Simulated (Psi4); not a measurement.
**H2S (hydrogen sulfide) at PBE0/def2-SVP**

We compute energy and forces of H2S (hydrogen sulfide). 

Program for the calculation: Psi4 1.11.

1 further run of the same task is left out (it didn't finish).

## (1) The structure to begin with

H2S has 3 atoms, charge 0, and is taken as a singlet. As SMILES, `S`. Geometry: relaxed at PBE0-D4/def2-TZVP.

Bond lengths: S1–H2 1.341 Å, S1–H3 1.341 Å. Angles: H2–S1–H3 92.3°.

## (2) Energy and gradient at PBE0/def2-SVP

File input.in:

```
memory 1.6 GB

molecule {
  S      0.495500    -0.280600     0.243900
  H      0.097900     0.997700     0.162400
  H     -0.593400    -0.717100    -0.406300
  symmetry c1
}

set {
  basis                def2-SVP
  puream               true
  e_convergence        1e-09
  d_convergence        1e-08
  scf_type             pk
  dft_radial_points    99
  dft_spherical_points 590
}

energy_value, wavefunction = gradient("pbe0", return_wfn=True)
```

Started as:

```sh
$ psi4 -i input.in -o input.out -n 1
```

**Question.** What will come out? Wanted: total energy; dipole moment; HOMO energy; LUMO energy; HOMO–LUMO gap; largest force on an atom.

Answer, from the run:

Level: PBE0/def2-SVP.

| quantity | value |
| --- | --- |
| total energy | -399.12024 Eh |
| dipole moment | 1.35 D |
| HOMO energy | -7.22 eV |
| LUMO energy | 1.24 eV |
| HOMO–LUMO gap | 8.46 eV |
| largest force on an atom | 0.301 eV/Å |

In words: The largest force is 0.30 eV/Å: the shape isn't a stationary point for this species at this level. The measured dipole moment is 0.97 D (NIST CCCBDB); the computed value is 0.38 D (39 %) too high.

**Sources of the measured values.**

From NIST CCCBDB, for the gas: dipole moment 0.97 D.

Time and hardware: the Psi4 run behind this (3 atoms in its input) took 2.7 s on one thread of Intel Xeon 6975P-C (Granite Rapids). The host was shared, so the time is rough.
